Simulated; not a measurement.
# BH₂+ (triplet): correlated methods under varied settings at distance B1–H2 = 2.826 Å

What do other methods and options give for BH₂+ (triplet) at this geometry, and how long do they take?

The runs use an electronic-structure code, Gaussian basis; the settings change from run to run.

12 further runs of the same task are left out: 9 that didn't finish, 3 set aside as unsound or not needed.

### 1 The system

The geometry derives from a PBE0/def2-TZVP stationary point (not a proven minimum). One bond is set to the value named and the two fragments are kept rigid.

3 atoms, charge 1, spin multiplicity 3.

Atoms are counted from 1 here; the program's logs count them from 0.

Bond lengths: B1–H3 1.291 Å.

### 2 MP2 on ROHF/cc-pVDZ

Input file in.yaml:

```yaml
crystal:
  periodic: [false, false, false]
  atoms:
    - {symbol: B, position_ang: [0.000000, -0.066400, -0.270086]}
    - {symbol: H, position_ang: [0.000000, 1.489151, 2.089265]}
    - {symbol: H, position_ang: [0.000000, -0.776956, 0.807636]}
basis:
  gaussian: {orbitals: cc-pVDZ, fitting: {mean_field: def2-universal-jkfit}}
total_charge: 1
magnetization: {spin_polarized: false, initial_magnetization: 2}
correlation: {method: mp2, electrons: all}
output: {forces: true}
```

Launch:

```bash
$ dft run in.yaml --threads 1 --pin off --events-out ev --progress --plain --max-ram 2393MiB
```

What it wrote:

```text
Functional definition: HF
  name "HF"
  cite "Fock, Z. Phys. 61, 126 (1930) doi:10.1007/BF01340294"
  parent pbe
  exchange = exact_x
  correlation = 0
111 factors; integrals over basis functions are off by at most 6.5e-1 eV
mean field evaluation 1: about -687.4481 eV, gradient 6.8e0 eV
mean field evaluation 2: about -688.4982 eV, gradient 3.1e0 eV
mean field evaluation 4: about -688.7326 eV, gradient 8.6e-1 eV
mean field evaluation 8: about -688.7563 eV, gradient 8.7e-7 eV
mean field -688.75628103 eV, -25.3113264720 hartree, gradient 8.7e-7 eV, S^2 2.000000; 0 other end points of the search recorded, 0 dependent functions left out
reference -688.75628103 eV, -25.3113264720 hartree; 4, 2 occupied and 20, 22 virtual orbitals, 111 factors
second order -0.92241694 eV of doubles, -0.02079169 eV of singles
the calculation of the forces begins
mean field evaluation 16: about -688.7563 eV, gradient 8.7e-7 eV
Total energy: -689.69948966 eV, -25.3459887500 hartree
Atom 0 at     0.000000    -0.066400    -0.270086 Å, force    -0.000000    -0.849055     1.557457 eV/Å
Atom 1 at     0.000000     1.489151     2.089265 Å, force     0.000000     0.014603    -0.076298 eV/Å
Atom 2 at     0.000000    -0.776956     0.807636 Å, force     0.000000     0.834452    -1.481159 eV/Å
Dipole moment:     0.000000    -0.179685    -0.249233 e Å
```

Run time: 0.12 s. Hardware: 1 thread of Intel Xeon Platinum 8259CL at 2.50GHz, shared host.

### 3 CISDT/STO-3G

Input file in.yaml:

```yaml
crystal:
  periodic: [false, false, false]
  atoms:
    - {symbol: B, position_ang: [0.000000, -0.066400, -0.270086]}
    - {symbol: H, position_ang: [0.000000, 1.489151, 2.089265]}
    - {symbol: H, position_ang: [0.000000, -0.776956, 0.807636]}
basis:
  gaussian: {orbitals: STO-3G}
total_charge: 1
magnetization: {spin_polarized: false, initial_magnetization: 2}
correlation: {active_space: {ras: {orbitals: [2, 2, 3], electrons: 6, max_holes: 3, max_particles: 3}, fixed_orbitals: true}}
```

The command is unchanged.

What it wrote:

```text
Functional definition: HF
  name "HF"
  cite "Fock, Z. Phys. 61, 126 (1930) doi:10.1007/BF01340294"
  parent pbe
  exchange = exact_x
  correlation = 0
83 factors; integrals over basis functions are off by at most 6.1e-5 eV
mean field evaluation 1: about -679.0027 eV, gradient 6.0e0 eV
mean field evaluation 2: about -679.0048 eV, gradient 6.0e0 eV
mean field evaluation 4: about -679.5949 eV, gradient 3.0e0 eV
mean field evaluation 8: about -679.8959 eV, gradient 1.1e-2 eV
mean field -679.89513717 eV, -24.9856854416 hartree, gradient 3.0e-6 eV, S^2 2.000000; 0 other end points of the search recorded, 0 dependent functions left out
reference -679.89513717 eV, -24.9856854416 hartree; 4, 2 occupied and 3, 5 virtual orbitals, 83 factors
state -680.81980662 eV, -25.0196664171 hartree
Total energy: -680.81980662 eV, -25.0196664171 hartree
```

Run time: 0.09 s. Hardware: 1 thread of Intel Xeon Platinum 8259CL at 2.50GHz, shared host.

From the report: 495 determinants.

### 4 HF/def2-SVPD

Input file in.yaml:

```yaml
crystal:
  periodic: [false, false, false]
  atoms:
    - {symbol: B, position_ang: [0.000000, -0.066400, -0.270086]}
    - {symbol: H, position_ang: [0.000000, 1.489151, 2.089265]}
    - {symbol: H, position_ang: [0.000000, -0.776956, 0.807636]}
basis:
  gaussian: {orbitals: def2-SVPD}
total_charge: 1
magnetization: {spin_polarized: false, initial_magnetization: 2}
hamiltonian: {xc: hf}
scf: {lower_state_search: off}
output: {forces: true, orbitals: {seedname: orbitals}}
```

The command is unchanged.

What it wrote, shortened:

```text
Functional definition: HF
  name "HF"
  cite "Fock, Z. Phys. 61, 126 (1930) doi:10.1007/BF01340294"
  parent pbe
[...]
361 factors; integrals over basis functions are off by at most 3.5e-4 eV
[...]
mean field -688.11327167 eV, -25.2876963141 hartree, gradient 1.1e-6 eV, S^2 2.000000; 0 other end points of the search recorded, 0 dependent functions left out
[...]
reference -688.11327167 eV, -25.2876963141 hartree; 4, 2 occupied and 32, 34 virtual orbitals, 361 factors
Total energy: -688.11327167 eV, -25.2876963141 hartree
Atom 0 at     0.000000    -0.066400    -0.270086 Å, force     0.000000    -1.100773     1.871917 eV/Å
Atom 1 at     0.000000     1.489151     2.089265 Å, force    -0.000000     0.037168    -0.042425 eV/Å
Atom 2 at     0.000000    -0.776956     0.807636 Å, force    -0.000000     1.063605    -1.829492 eV/Å
Dipole moment:     0.000000    -0.151133    -0.246889 e Å
Checks for a lower state left out: stability, starts, cluster_reference, orbital_swaps, neighbouring_geometries, increment
```

Wall time 0.21 s (1 thread of Intel Xeon Platinum 8259CL at 2.50GHz, shared host).

### 5 NEVPT4(SD)(2,5)/def2-SVP

Input file in.yaml:

```yaml
crystal:
  periodic: [false, false, false]
  atoms:
    - {symbol: B, position_ang: [0.000000, -0.066400, -0.270086]}
    - {symbol: H, position_ang: [0.000000, 1.489151, 2.089265]}
    - {symbol: H, position_ang: [0.000000, -0.776956, 0.807636]}
basis:
  gaussian: {orbitals: def2-SVP}
total_charge: 1
magnetization: {spin_polarized: false, initial_magnetization: 2}
correlation: {method: fic_nevpt4_sd, electrons: outside_noble_gas, active_space: {window: {electrons: 2, orbitals: 5}}}
```

Launched as before.

What it wrote:

```text
Functional definition: HF
  name "HF"
  cite "Fock, Z. Phys. 61, 126 (1930) doi:10.1007/BF01340294"
  parent pbe
  exchange = exact_x
  correlation = 0
251 factors; integrals over basis functions are off by at most 6.4e-4 eV
mean field evaluation 1: about -686.7131 eV, gradient 6.9e0 eV
mean field evaluation 2: about -686.7139 eV, gradient 6.9e0 eV
mean field evaluation 4: about -688.0364 eV, gradient 1.1e0 eV
mean field evaluation 8: about -688.0722 eV, gradient 7.5e-4 eV
mean field -688.07216504 eV, -25.2861856731 hartree, gradient 1.8e-6 eV, S^2 2.000000; 0 other end points of the search recorded, 0 dependent functions left out
reference -688.07216504 eV, -25.2861856731 hartree; 4, 2 occupied and 20, 22 virtual orbitals, 251 factors
state -688.07816215 eV, -25.2864060629 hartree
state -688.07816215 eV, -25.2864060629 hartree; corrected -689.32438048 eV, -25.3322037417 hartree
WARN: 1 active orbitals are nearly empty or full. The corrections depend on them more than the energy does, and are more stable in an active space without them
Total energy: -689.32438048 eV, -25.3322037417 hartree
```

Run time: 0.72 s. Hardware: 1 thread of Intel Xeon Platinum 8259CL at 2.50GHz, shared host.

From the report: 17 determinants; active occupations 1.00, 1.00, 0.00, 0.00, 0.00. The report marks this result as in doubt.

### 6 NEVPT2(4,7)/def2-SVPD

Input file in.yaml:

```yaml
crystal:
  periodic: [false, false, false]
  atoms:
    - {symbol: B, position_ang: [0.000000, -0.066400, -0.270086]}
    - {symbol: H, position_ang: [0.000000, 1.489151, 2.089265]}
    - {symbol: H, position_ang: [0.000000, -0.776956, 0.807636]}
basis:
  gaussian: {orbitals: def2-SVPD}
total_charge: 1
magnetization: {spin_polarized: false, initial_magnetization: 2}
correlation: {method: sc_nevpt2, electrons: all, active_space: {window: {electrons: 4, orbitals: 7}}}
accuracy: high
output: {forces: true}
```

Same command.

What it wrote, shortened:

```text
Functional definition: HF
  name "HF"
  cite "Fock, Z. Phys. 61, 126 (1930) doi:10.1007/BF01340294"
  parent pbe
[...]
711 factors; integrals over basis functions are off by at most 3.4e-9 eV
[...]
mean field -688.11327646 eV, -25.2876964900 hartree, gradient 1.6e-8 eV, S^2 2.000000; 0 other end points of the search recorded, 0 dependent functions left out
reference -688.11327646 eV, -25.2876964900 hartree; 4, 2 occupied and 32, 34 virtual orbitals, 711 factors
state -689.11474515 eV, -25.3244997855 hartree
state -689.11474515 eV, -25.3244997855 hartree; corrected -689.40594263 eV, -25.3352010954 hartree
[...]
Total energy: -689.40594263 eV, -25.3352010954 hartree
Atom 0 at     0.000000    -0.066400    -0.270086 Å, force     0.000000    -0.445519     0.945417 eV/Å
Atom 1 at     0.000000     1.489151     2.089265 Å, force     0.000000     0.001481    -0.083724 eV/Å
Atom 2 at     0.000000    -0.776956     0.807636 Å, force    -0.000000     0.444038    -0.861693 eV/Å
Dipole moment:     0.000000    -0.160047    -0.213386 e Å
```

It took 2.3 s on 1 thread of Intel Xeon Platinum 8259CL at 2.50GHz, shared host.

From the report: 261 determinants; active occupations 1.95, 1.00, 0.99, 0.02, 0.02, 0.01, 0.00.

### 7 CCSD/cc-pVTZ

Input file in.yaml:

```yaml
crystal:
  periodic: [false, false, false]
  atoms:
    - {symbol: B, position_ang: [0.000000, -0.066400, -0.270086]}
    - {symbol: H, position_ang: [0.000000, 1.489151, 2.089265]}
    - {symbol: H, position_ang: [0.000000, -0.776956, 0.807636]}
basis:
  gaussian: {orbitals: cc-pVTZ}
total_charge: 1
magnetization: {spin_polarized: false, initial_magnetization: 2}
hamiltonian: {xc: {name: r2SCAN}}
correlation: {method: ccsd, electrons: outside_noble_gas}
scf: {lower_state_search: off}
```

The command is unchanged.

What it wrote, shortened:

```text
Functional definition: r2SCAN
  name "r2SCAN"
  cite "Furness, Kaplan, Ning, Perdew & Sun, J. Phys. Chem. Lett. 11, 8208 (2020) doi:10.1021/acs.jpclett.0c02405"
  cite "Furness, Kaplan, Ning, Perdew & Sun, J. Phys. Chem. Lett. 11, 9248 (2020) doi:10.1021/acs.jpclett.0c03077"
  parent r2scan
[...]
320 factors; integrals over basis functions are off by at most 1.3e-3 eV
[...]
mean field -691.90323612 eV, -25.4269749386 hartree, gradient 2.9e-6 eV, S^2 2.000000; 0 other end points of the search recorded, 0 dependent functions left out
1 core orbitals not correlated: weight in the atoms' cores, before any rotation towards them, 1.000 or more for the frozen orbitals, at most 0.000 for the correlated occupied ones
reference -688.47834228 eV, -25.3011124116 hartree; 3, 1 occupied and 54, 56 virtual orbitals, 320 factors
second order -1.23318797 eV of doubles, -0.26554188 eV of singles
cycle   1  -1.74222363 eV  change   -2.4e-1 eV  update   5.2e-2
[...]
cycle  13  -1.92622266 eV  change    1.2e-6 eV  update   7.0e-7
Total energy: -690.40456495 eV, -25.3718997887 hartree
Checks for a lower state left out: stability, starts, cluster_reference, orbital_swaps, neighbouring_geometries, increment
```

Wall time 1.6 s (1 thread of Intel Xeon Platinum 8259CL at 2.50GHz, shared host).

From the report: correlation -1.9262 eV; T1 0.076; largest double amplitude 0.07. The orbitals are Kohn-Sham ones, so correlation energy and T1 don't compare with those on Hartree-Fock orbitals.

### 8 BCCD on UHF/def2-TZVP

Input file in.yaml:

```yaml
crystal:
  periodic: [false, false, false]
  atoms:
    - {symbol: B, position_ang: [0.000000, -0.066400, -0.270086]}
    - {symbol: H, position_ang: [0.000000, 1.489151, 2.089265]}
    - {symbol: H, position_ang: [0.000000, -0.776956, 0.807636]}
basis:
  gaussian: {orbitals: def2-TZVP}
total_charge: 1
magnetization: {spin_polarized: true, initial_magnetization: 2}
correlation: {method: bccd, electrons: valence}
output: {forces: true}
```

Same command.

What it wrote, shortened:

```text
Functional definition: HF
  name "HF"
  cite "Fock, Z. Phys. 61, 126 (1930) doi:10.1007/BF01340294"
  parent pbe
[...]
292 factors; integrals over basis functions are off by at most 8.6e-4 eV
[...]
mean field -688.94594384 eV, -25.3182964516 hartree, gradient 2.0e-6 eV, S^2 2.008457; 2 other end points of the search recorded, 0 dependent functions left out
determinant -688.94594384 eV, -25.3182964516 hartree, with singles and doubles -690.40860800 eV, -25.3720483684 hartree
determinant -685.71028215 eV, -25.1993880779 hartree, with singles and doubles -687.08873172 eV, -25.2500451653 hartree
determinant -685.54512320 eV, -25.1933185985 hartree, with singles and doubles -686.89288084 eV, -25.2428477781 hartree
1 core orbitals not correlated: weight in the atoms' cores, before any rotation towards them, 1.000 or more for the frozen orbitals, at most 0.000 for the correlated occupied ones
reference -688.94594384 eV, -25.3182964516 hartree; 3, 1 occupied and 39, 41 virtual orbitals, 292 factors
second order -1.02433644 eV of doubles, -0.00000000 eV of singles
cycle   1  -1.41477740 eV  change   -1.1e-1 eV  update   1.7e-2
[...]
cycle  12  -1.42215736 eV  change    2.0e-7 eV  update   8.5e-7
[...]
Total energy: -690.36810120 eV, -25.3705597708 hartree
Atom 0 at     0.000000    -0.066400    -0.270086 Å, force     0.000000    -0.691126     1.399707 eV/Å
Atom 1 at     0.000000     1.489151     2.089265 Å, force     0.000000    -0.019950    -0.121484 eV/Å
Atom 2 at     0.000000    -0.776956     0.807636 Å, force    -0.000000     0.711076    -1.278223 eV/Å
Dipole moment:     0.000000    -0.177322    -0.223599 e Å
```

Wall time 2.2 s (1 thread of Intel Xeon Platinum 8259CL at 2.50GHz, shared host).

From the report: ⟨S²⟩ of the determinant 2.008 (pure triplet: 2.00); correlation -1.4222 eV; largest double amplitude 0.07.

### 9 CCSDT(Q)/B/STO-3G

in.yaml, as its differences from that of step 8:

```diff
@@ -7,6 +7,8 @@
 basis:
-  gaussian: {orbitals: def2-TZVP}
+  gaussian: {orbitals: STO-3G}
 total_charge: 1
 magnetization: {spin_polarized: true, initial_magnetization: 2}
-correlation: {method: bccd, electrons: valence}
+hamiltonian: {xc: {name: B3LYP}}
+correlation: {method: ccsdt_q_b, electrons: outside_noble_gas}
+accuracy: high
 output: {forces: true}
```

The command is unchanged.

What it wrote, shortened:

```text
Functional definition: B3LYP
  name "B3LYP"
  cite "Stephens, Devlin, Chabalowski & Frisch, J. Phys. Chem. 98, 11623 (1994) doi:10.1021/j100096a001"
  cite "Becke, Phys. Rev. A 38, 3098 (1988) doi:10.1103/PhysRevA.38.3098"
  cite "Lee, Yang & Parr, Phys. Rev. B 37, 785 (1988) doi:10.1103/PhysRevB.37.785"
  cite "Vosko, Wilk & Nusair, Can. J. Phys. 58, 1200 (1980) doi:10.1139/p80-159"
[...]
92 factors; integrals over basis functions are off by at most 3.0e-8 eV
[...]
mean field -683.51734032 eV, -25.1187989520 hartree, gradient 6.1e-9 eV, S^2 2.002130; 0 other end points of the search recorded, 0 dependent functions left out
1 core orbitals not correlated: weight in the atoms' cores, before any rotation towards them, 1.000 or more for the frozen orbitals, at most 0.000 for the correlated occupied ones
reference -679.36990012 eV, -24.9663833361 hartree; 3, 1 occupied and 3, 5 virtual orbitals, 92 factors
second order -0.54156387 eV of doubles, -0.31408478 eV of singles
cycle   1  -1.16960489 eV  change   -3.1e-1 eV  update   7.7e-2
[...]
cycle  26  -1.43084405 eV  change  -1.5e-10 eV  update  4.9e-11
perturbative correction -0.00000452 eV, -0.0000001662 hartree
[...]
Total energy: -680.80074869 eV, -25.0189660512 hartree
Atom 0 at     0.000000    -0.066400    -0.270086 Å, force    -0.000000    -0.449516     0.893466 eV/Å
Atom 1 at     0.000000     1.489151     2.089265 Å, force    -0.000000     0.007413    -0.062179 eV/Å
Atom 2 at     0.000000    -0.776956     0.807636 Å, force     0.000000     0.442103    -0.831287 eV/Å
Dipole moment:    -0.000000    -0.182134    -0.342871 e Å
```

It took 3.2 s on 1 thread of Intel Xeon Platinum 8259CL at 2.50GHz, shared host.

From the report: ⟨S²⟩ of the determinant 2.002 (pure triplet: 2.00); correlation -1.4308 eV; T1 0.098; largest double amplitude 0.08. The orbitals are Kohn-Sham ones, so correlation energy and T1 don't compare with those on Hartree-Fock orbitals.

### 10 CCSDT(Q) on UHF/def2-mTZVP

Input file in.yaml:

```yaml
crystal:
  periodic: [false, false, false]
  atoms:
    - {symbol: B, position_ang: [0.000000, -0.066400, -0.270086]}
    - {symbol: H, position_ang: [0.000000, 1.489151, 2.089265]}
    - {symbol: H, position_ang: [0.000000, -0.776956, 0.807636]}
basis:
  gaussian: {orbitals: def2-mTZVP, point_charges: [{charge: -0.50, position_ang: [4.462, -0.626, 0.117]}]}
total_charge: 1
magnetization: {spin_polarized: true, initial_magnetization: 2}
correlation: {method: ccsdt_q, electrons: outside_noble_gas}
accuracy: high
```

The command is unchanged.

What it wrote, shortened:

```text
Functional definition: HF
  name "HF"
  cite "Fock, Z. Phys. 61, 126 (1930) doi:10.1007/BF01340294"
  parent pbe
[...]
460 factors; integrals over basis functions are off by at most 8.3e-9 eV
[...]
mean field -690.43093321 eV, -25.3728688047 hartree, gradient 2.4e-8 eV, S^2 2.008682; 2 other end points of the search recorded, 0 dependent functions left out
determinant -690.43093321 eV, -25.3728688047 hartree, with singles and doubles -691.59082450 eV, -25.4154940233 hartree
determinant -687.11297828 eV, -25.2509362099 hartree, with singles and doubles -688.23252803 eV, -25.2920789044 hartree
determinant -687.02368333 eV, -25.2476546809 hartree, with singles and doubles -688.11425915 eV, -25.2877326031 hartree
1 core orbitals not correlated: weight in the atoms' cores, before any rotation towards them, 1.000 or more for the frozen orbitals, at most 0.000 for the correlated occupied ones
reference -690.43093321 eV, -25.3728688047 hartree; 3, 1 occupied and 21, 23 virtual orbitals, 460 factors
second order -0.79731548 eV of doubles, -0.00000000 eV of singles
cycle   1  -1.00769177 eV  change   -2.1e-1 eV  update   4.4e-2
[...]
cycle  24  -1.20042900 eV  change   1.1e-10 eV  update  3.3e-10
perturbative correction -0.00001207 eV, -0.0000004437 hartree
Total energy: -691.63137429 eV, -25.4169842007 hartree
```

It took 1.9 s on 1 thread of Intel Xeon Platinum 8259CL at 2.50GHz, shared host.

From the report: ⟨S²⟩ of the determinant 2.009 (pure triplet: 2.00); correlation -1.2004 eV; T1 0.021; largest double amplitude 0.07.

### 11 The runs in one table

Where basis and cores are those of an earlier FCI/cc-pVTZ run (-690.4553 eV), and the state is the same kind, the miss against it is given. † marks a result that the program doubts.

```
                                             level         correlated  functions  energy (eV)  from FCI (meV)    time
                               MP2 on ROHF/cc-pVDZ                all         24    -689.6995                  0.12 s
                                      CISDT/STO-3G                all          7    -680.8198                  0.09 s
                                      HF/def2-SVPD                            36    -688.1133                  0.21 s
                        NEVPT4(SD)(2,5)/def2-SVP †  outside noble gas         24    -689.3244                  0.72 s
                             NEVPT2(4,7)/def2-SVPD                all         36    -689.4059                   2.3 s
                 CCSD/cc-pVTZ (on r2SCAN orbitals)  outside noble gas         58    -690.4046            50.8   1.6 s
                             BCCD on UHF/def2-TZVP            valence         43    -690.3681                   2.2 s
             CCSDT(Q)/B/STO-3G (on B3LYP orbitals)  outside noble gas          7    -680.8007                   3.2 s
CCSDT(Q) on UHF/def2-mTZVP (beside a point charge)  outside noble gas         25    -691.6314                   1.9 s
```

### 12 Summary of results

```
quantity                                         value
    runs                                             9
quickest                          CISDT/STO-3G, 0.09 s
 slowest  CCSDT(Q)/B/STO-3G (on B3LYP orbitals), 3.2 s
```

Total energies in different bases, with other cores or another treatment of relativity can't be set against each other. CCSDT(Q)/B/STO-3G (on B3LYP orbitals) took 36 times as long as CISDT/STO-3G; the jobs differ in more than the method. Cores frozen from Kohn-Sham orbitals shift the total energy.
